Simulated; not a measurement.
For zinc-blende CdTe, PBEsol-D3(BJ) (PAW) gives:

* **equilibrium lattice constant a**: 6.409 Å
* **bulk modulus**: 46.2 GPa
* **cohesive energy**: 2.73 eV/atom
* **band gap**: 0.76 eV

### Question
What does PBE0-D3(BJ) (PAW) give for the same quantities?

### Answer

- lattice constant a: 6.455 Å (increases by 0.7 %)
- bulk modulus: 45.9 GPa (drops by 0.6 %)
- cohesive energy: 2.50 eV/atom (falls by 0.23 eV/atom)
- band gap: 2.26 eV (goes up by 1.50 eV)

For comparison: lattice constant a 6.48 Å (measured, room temperature, no zero-point or thermal correction; as tabulated in Lucero et al. (2012), arXiv:1111.4515); bulk modulus 43.7 GPa (measured, room temperature, not corrected to a static lattice, our sources range from 42.0 to 43.7; as tabulated in Elmahjoubi et al. (2023), arXiv:2303.01780); band gap 1.63 eV (measured, zero-point renormalisation of 16 meV (experimental, the table's column) added back here, direct; inputs from Miglio et al. (2020), arXiv:2011.12765).

Changes are worked out from the printed values.

Unless a cell is named, each level is at its own relaxed cell (PBEsol-D3(BJ) 32.90, PBE0-D3(BJ) 33.61 Å³/atom).

Levels without +SOC leave out spin–orbit coupling, which shifts energies and cells of such heavy elements.

Spin–orbit coupling is included only where a level's name says +SOC; with heavier elements it mostly lowers gaps and can invert bands. Density-functional gaps are differences of (generalised) Kohn–Sham levels.

The program's density-functional and Hartree–Fock values are scalar-relativistic unless marked +SOC, with PAW data made under PBE.
